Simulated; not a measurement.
# SiH2O (triplet): correlated methods under varied settings at distance O1–H3 along a hydrogen transfer = 0.960 Å, part 2 of 2

Gaussian basis; the settings change from run to run. The steps go on from the part before.

### Step 6. CASSCF(4,9)/cc-pVDZ

Input file in.yaml:

```yaml
crystal:
  periodic: [false, false, false]
  atoms:
    - {symbol: O, position_ang: [-0.943555, -0.231644, 0.000000]}
    - {symbol: H, position_ang: [-1.192864, 0.694932, 0.000000]}
    - {symbol: H, position_ang: [0.015974, -0.231644, 0.000000]}
    - {symbol: Si, position_ang: [2.120445, -0.231644, 0.000000]}
basis:
  gaussian: {orbitals: cc-pVDZ}
magnetization: {spin_polarized: false, initial_magnetization: 2}
correlation: {active_space: {window: {electrons: 4, orbitals: 9}}}
output: {forces: true}
```

Launch:

```
> dft run in.yaml --threads 1 --pin off --events-out ev --progress --plain --max-ram 2393MiB
```

Standard output:

```text
Functional definition: HF
  name "HF"
  cite "Fock, Z. Phys. 61, 126 (1930) doi:10.1007/BF01340294"
  parent pbe
  exchange = exact_x
  correlation = 0
401 factors; integrals over basis functions are off by at most 1.4e-3 eV
mean field evaluation 1: about -9925.6773 eV, gradient 3.2e1 eV
mean field evaluation 2: about -9925.6973 eV, gradient 3.2e1 eV
mean field evaluation 4: about -9928.2757 eV, gradient 1.9e0 eV
mean field evaluation 8: about -9928.3060 eV, gradient 9.3e-2 eV
mean field evaluation 16: about -9927.9641 eV, gradient 4.7e0 eV
mean field evaluation 32: about -9928.2583 eV, gradient 1.6e-1 eV
mean field evaluation 64: about -9928.0118 eV, gradient 4.3e0 eV
mean field evaluation 96: about -9928.2856 eV, gradient 1.8e-1 eV
mean field evaluation 128: about -9928.2946 eV, gradient 5.0e-3 eV
mean field evaluation 160: about -9928.2945 eV, gradient 9.4e-2 eV
mean field -9928.30627543 eV, -364.8585259742 hartree, gradient 2.3e-6 eV, S^2 2.000000; 10 other end points of the search recorded, 0 dependent functions left out
reference -9928.30627543 eV, -364.8585259742 hartree; 13, 11 occupied and 29, 31 virtual orbitals, 401 factors
state -9929.88250878 eV, -364.9164514817 hartree
2 active orbitals were swapped for others, from the solution at -9929.23506403 eV, -364.8926583258 hartree to that at -9929.88250878 eV, -364.9164514817 hartree; typed "places" are swapped only where nearly empty or full, and so, without "given_window_search", are "orbital_numbers", "shells" and a window whose orbitals a file names under [Active]
the calculation of the forces begins
Total energy: -9929.88250878 eV, -364.9164514817 hartree
Atom 0 at    -0.943555    -0.231644     0.000000 Å, force    -0.119216     0.662264    -0.000000 eV/Å
Atom 1 at    -1.192864     0.694932     0.000000 Å, force     0.243887    -0.696426    -0.000000 eV/Å
Atom 2 at     0.015974    -0.231644     0.000000 Å, force    -1.379764     0.024860     0.000000 eV/Å
Atom 3 at     2.120445    -0.231644     0.000000 Å, force     1.255092     0.009302    -0.000000 eV/Å
Dipole moment:     0.304045     0.317892     0.000000 e Å
```

It took 23 s on 1 thread of Arm Neoverse V1, shared host.

From the report: 1,296 determinants; active occupations 1.92, 0.99, 0.99, 0.05, 0.01, 0.01, 0.01, 0.01, 0.01.

### Step 7. MP2 on ROHF/cc-pVDZ

in.yaml, as its differences from that of step 6:

```diff
@@ -10,3 +10,4 @@
 magnetization: {spin_polarized: false, initial_magnetization: 2}
-correlation: {active_space: {window: {electrons: 4, orbitals: 9}}}
+correlation: {method: mp2, electrons: outside_noble_gas}
+scf: {lower_state_search: full}
 output: {forces: true}
```

Launched as before.

Standard output:

```text
Functional definition: HF
  name "HF"
  cite "Fock, Z. Phys. 61, 126 (1930) doi:10.1007/BF01340294"
  parent pbe
  exchange = exact_x
  correlation = 0
401 factors; integrals over basis functions are off by at most 1.4e-3 eV
mean field evaluation 1: about -9925.6773 eV, gradient 3.2e1 eV
mean field evaluation 2: about -9925.6973 eV, gradient 3.2e1 eV
mean field evaluation 4: about -9928.2757 eV, gradient 1.9e0 eV
mean field evaluation 8: about -9928.3060 eV, gradient 9.3e-2 eV
mean field evaluation 16: about -9927.9641 eV, gradient 4.7e0 eV
mean field evaluation 32: about -9928.2583 eV, gradient 1.6e-1 eV
mean field evaluation 64: about -9928.0118 eV, gradient 4.3e0 eV
mean field evaluation 96: about -9928.2856 eV, gradient 1.8e-1 eV
mean field evaluation 128: about -9928.2946 eV, gradient 5.0e-3 eV
mean field evaluation 160: about -9928.2945 eV, gradient 9.4e-2 eV
mean field evaluation 192: about -9928.3063 eV, gradient 2.0e-4 eV
mean field evaluation 224: about -9900.8368 eV, gradient 7.8e1 eV
mean field evaluation 256: about -9928.2946 eV, gradient 5.4e-3 eV
mean field -9928.30627543 eV, -364.8585259742 hartree, gradient 2.3e-6 eV, S^2 2.000000; 15 other end points of the search recorded, 0 dependent functions left out
mean field evaluation 288: about -9928.4031 eV, gradient 7.4e-2 eV
mean field evaluation 320: about -9928.3998 eV, gradient 2.6e-4 eV
mean field evaluation 352: about -9928.3813 eV, gradient 7.6e-2 eV
6 core orbitals not correlated: weight in the atoms' cores, before any rotation towards them, 1.000 or more for the frozen orbitals, at most 0.000 for the correlated occupied ones
reference -9928.30627543 eV, -364.8585259742 hartree; 7, 5 occupied and 29, 31 virtual orbitals, 401 factors
second order -6.90614527 eV of doubles, -0.06290927 eV of singles
the calculation of the forces begins
Total energy: -9935.27532996 eV, -365.1146340047 hartree
Atom 0 at    -0.943555    -0.231644     0.000000 Å, force    -1.097646    -0.505089    -0.000000 eV/Å
Atom 1 at    -1.192864     0.694932     0.000000 Å, force     0.152864     0.326524     0.000000 eV/Å
Atom 2 at     0.015974    -0.231644     0.000000 Å, force     0.031385     0.153994     0.000000 eV/Å
Atom 3 at     2.120445    -0.231644     0.000000 Å, force     0.913397     0.024570     0.000000 eV/Å
Dipole moment:     0.284890     0.302678    -0.000000 e Å
```

Wall time 2.5 s (1 thread of Arm Neoverse V1, shared host).

### Step 8. CCSD/cc-pVDZ

in.yaml, as its differences from that of step 7:

```diff
@@ -9,5 +9,4 @@
   gaussian: {orbitals: cc-pVDZ}
-magnetization: {spin_polarized: false, initial_magnetization: 2}
-correlation: {method: mp2, electrons: outside_noble_gas}
-scf: {lower_state_search: full}
-output: {forces: true}
+magnetization: {spin_polarized: true, initial_magnetization: 2}
+hamiltonian: {xc: {name: PBE}}
+correlation: {method: ccsd, electrons: valence}
```

Same command.

Standard output:

```text
Functional definition: PBE
  name "PBE"
  cite "Perdew, Burke & Ernzerhof, Phys. Rev. Lett. 77, 3865 (1996) doi:10.1103/PhysRevLett.77.3865"
  parent pbe
  parameter kappa = 0.804
  parameter beta = 0.06672455060314922
  exchange = pbe_x(kappa = kappa, mu = beta*pi^2/3)
  correlation = pbe_c(beta = beta)
401 factors; integrals over basis functions are off by at most 1.4e-3 eV
mean field evaluation 1: about -9942.1004 eV, gradient 3.8e1 eV
mean field evaluation 2: about -9942.0981 eV, gradient 3.8e1 eV
mean field evaluation 4: about -9945.2303 eV, gradient 1.5e1 eV
mean field evaluation 8: about -9947.1986 eV, gradient 3.8e-1 eV
mean field evaluation 16: about -9947.1998 eV, gradient 5.1e-5 eV
mean field evaluation 32: about -9947.1998 eV, gradient 3.7e-5 eV
mean field evaluation 64: about -9947.1485 eV, gradient 1.3e-5 eV
mean field evaluation 96: about -9947.1685 eV, gradient 6.9e-1 eV
mean field evaluation 128: about -9947.1283 eV, gradient 1.7e0 eV
mean field evaluation 160: about -9947.1607 eV, gradient 6.9e-2 eV
mean field -9947.19979721 eV, -365.5528500932 hartree, gradient 1.4e-6 eV, S^2 2.004707; 9 other end points of the search recorded, 0 dependent functions left out
6 core orbitals not correlated: weight in the atoms' cores, before any rotation towards them, 1.000 or more for the frozen orbitals, at most 0.000 for the correlated occupied ones
reference -9927.89101866 eV, -364.8432655697 hartree; 7, 5 occupied and 29, 31 virtual orbitals, 401 factors
second order -7.19438288 eV of doubles, -0.33043838 eV of singles
cycle   1  -7.67658391 eV  change   -1.6e-1 eV  update   8.7e-2
cycle   2  -7.88573609 eV  change   -2.1e-1 eV  update   5.4e-2
cycle   3  -8.02421309 eV  change   -1.4e-1 eV  update   1.7e-2
cycle   4  -8.03558900 eV  change   -1.1e-2 eV  update   9.4e-3
cycle   5  -8.03975167 eV  change   -4.2e-3 eV  update   4.2e-3
cycle   6  -8.04208236 eV  change   -2.3e-3 eV  update   1.8e-3
cycle   7  -8.04228404 eV  change   -2.0e-4 eV  update   6.9e-4
cycle   8  -8.04226678 eV  change    1.7e-5 eV  update   2.0e-4
cycle   9  -8.04235414 eV  change   -8.7e-5 eV  update   7.6e-5
cycle  10  -8.04236854 eV  change   -1.4e-5 eV  update   2.3e-5
cycle  11  -8.04236490 eV  change    3.6e-6 eV  update   1.1e-5
Total energy: -9935.93338357 eV, -365.1388170285 hartree
```

Wall time 10 s (1 thread of Arm Neoverse V1, shared host).

From the report: ⟨S²⟩ of the determinant 2.005 (pure triplet: 2.00); correlation -8.0424 eV; T1 0.029; largest double amplitude 0.09. The orbitals are Kohn-Sham ones, so correlation energy and T1 don't compare with those on Hartree-Fock orbitals.

### Step 9. CCSDT(Q)/B on ROHF/6-31G

Input file in.yaml:

```yaml
crystal:
  periodic: [false, false, false]
  atoms:
    - {symbol: O, position_ang: [-0.943555, -0.231644, 0.000000]}
    - {symbol: H, position_ang: [-1.192864, 0.694932, 0.000000]}
    - {symbol: H, position_ang: [0.015974, -0.231644, 0.000000]}
    - {symbol: Si, position_ang: [2.120445, -0.231644, 0.000000]}
basis:
  gaussian: {orbitals: 6-31G, point_charges: [{charge: 0.50, position_ang: [5.132, -0.176, 0.597]}]}
magnetization: {spin_polarized: false, initial_magnetization: 2}
correlation: {method: ccsdt_q_b, electrons: outside_noble_gas, diis_vectors: 4}
accuracy: high
```

Same command.

Standard output:

```text
Functional definition: HF
  name "HF"
  cite "Fock, Z. Phys. 61, 126 (1930) doi:10.1007/BF01340294"
  parent pbe
  exchange = exact_x
  correlation = 0
505 factors; integrals over basis functions are off by at most 3.7e-9 eV
mean field evaluation 1: about -9924.3758 eV, gradient 3.0e1 eV
mean field evaluation 2: about -9924.3764 eV, gradient 3.0e1 eV
mean field evaluation 4: about -9926.6745 eV, gradient 1.8e0 eV
mean field evaluation 8: about -9926.7070 eV, gradient 2.0e-1 eV
mean field evaluation 16: about -9926.7106 eV, gradient 1.9e-5 eV
mean field evaluation 32: about -9926.7038 eV, gradient 6.2e-2 eV
mean field evaluation 64: about -9926.7104 eV, gradient 2.0e-2 eV
mean field evaluation 96: about -9926.7091 eV, gradient 2.7e-1 eV
mean field evaluation 128: about -9922.3711 eV, gradient 1.2e0 eV
mean field evaluation 160: about -9926.3341 eV, gradient 1.7e-1 eV
mean field evaluation 192: about -9926.7101 eV, gradient 2.8e-1 eV
mean field evaluation 224: about -9922.4034 eV, gradient 2.8e-2 eV
mean field evaluation 256: about -9922.3919 eV, gradient 2.2e-3 eV
mean field -9926.71059151 eV, -364.7998856720 hartree, gradient 1.7e-8 eV, S^2 2.000000; 11 other end points of the search recorded, 0 dependent functions left out
[... 2 lines left out ...]
determinant -9926.71059151 eV, -364.7998856720 hartree, with singles and doubles -9931.14282512 eV, -364.9627672530 hartree
determinant -9926.68106345 eV, -364.7988005355 hartree, with singles and doubles -9931.10690762 eV, -364.9614473090 hartree
determinant -9926.31968206 eV, -364.7855200147 hartree, with singles and doubles -9930.76827012 eV, -364.9490026103 hartree
determinant -9926.71059151 eV, -364.7998856720 hartree, with singles and doubles -9931.14323006 eV, -364.9627821340 hartree
determinant -9926.68106345 eV, -364.7988005355 hartree, with singles and doubles -9931.10687979 eV, -364.9614462862 hartree
determinant -9926.31968206 eV, -364.7855200147 hartree, with singles and doubles -9930.76825372 eV, -364.9490020078 hartree
[... 1 line left out ...]
6 core orbitals not correlated: weight in the atoms' cores, before any rotation towards them, 1.000 or more for the frozen orbitals, at most 0.000 for the correlated occupied ones
[... 1 line left out ...]
second order -3.99589407 eV of doubles, -0.00675369 eV of singles
[... 299 lines left out ...]
the amplitudes didn't converge, or were refused; trying again from the screening CCSD amplitudes
[... 257 lines left out ...]
perturbative correction -0.01291381 eV, -0.0004745738 hartree
Total energy: -9931.20135236 eV, -364.9649180893 hartree
```

Wall time 69 s (1 thread of Arm Neoverse V1, shared host).

From the report: correlation -4.4908 eV; T1 0.020; largest double amplitude 0.09.

### Step 10. The runs in one table

Where basis and cores are those of an earlier UCCSDT(Q)/cc-pVDZ run (-9936.1929 eV), and the state is the same kind, the miss against it is given. † marks a result that the program doubts.

| level | correlated | functions | energy (eV) | from UCCSDT(Q) (meV) | time |
| --- | --- | --- | --- | --- | --- |
| NEVPT2(2,9)/cc-pVDZ † | valence | 42 | -9935.2585 |  | 1 s |
| BCCD(T) on UHF/cc-pVDZ | outside noble gas | 42 | -9936.1604 | 32.4 | 11 s |
| CISD/def2-SVPD | valence | 63 | -9931.7573 |  | 8 s |
| BCCD(T) on ROHF/def2-mTZVP | valence | 52 | -9936.7791 |  | 11 s |
| CASSCF(4,9)/cc-pVDZ |  | 42 | -9929.8825 | 6310.3 | 23 s |
| MP2 on ROHF/cc-pVDZ | outside noble gas | 42 | -9935.2753 | 917.5 | 2.5 s |
| CCSD/cc-pVDZ (on PBE orbitals) | valence | 42 | -9935.9334 | 259.5 | 10 s |
| CCSDT(Q)/B on ROHF/6-31G (beside a point charge) | outside noble gas | 26 | -9931.2014 |  | 69 s |

### Step 11. Results

The summary covers parts 1 to 2.

| quantity | value |
| --- | --- |
| runs | 8 |
| quickest | NEVPT2(2,9)/cc-pVDZ †, 1 s |
| slowest | CCSDT(Q)/B on ROHF/6-31G (beside a point charge), 69 s |

In words: Total energies in different bases, with other cores or another treatment of relativity can't be set against each other. CCSDT(Q)/B on ROHF/6-31G (beside a point charge) took 67 times as long as NEVPT2(2,9)/cc-pVDZ †; the jobs differ in more than the method. Among the correlated runs with a miss given, it spans +32 to +918 meV. Hartree-Fock, CASSCF and CASCI lack dynamic correlation by design. Cores frozen from Kohn-Sham orbitals shift the total energy.
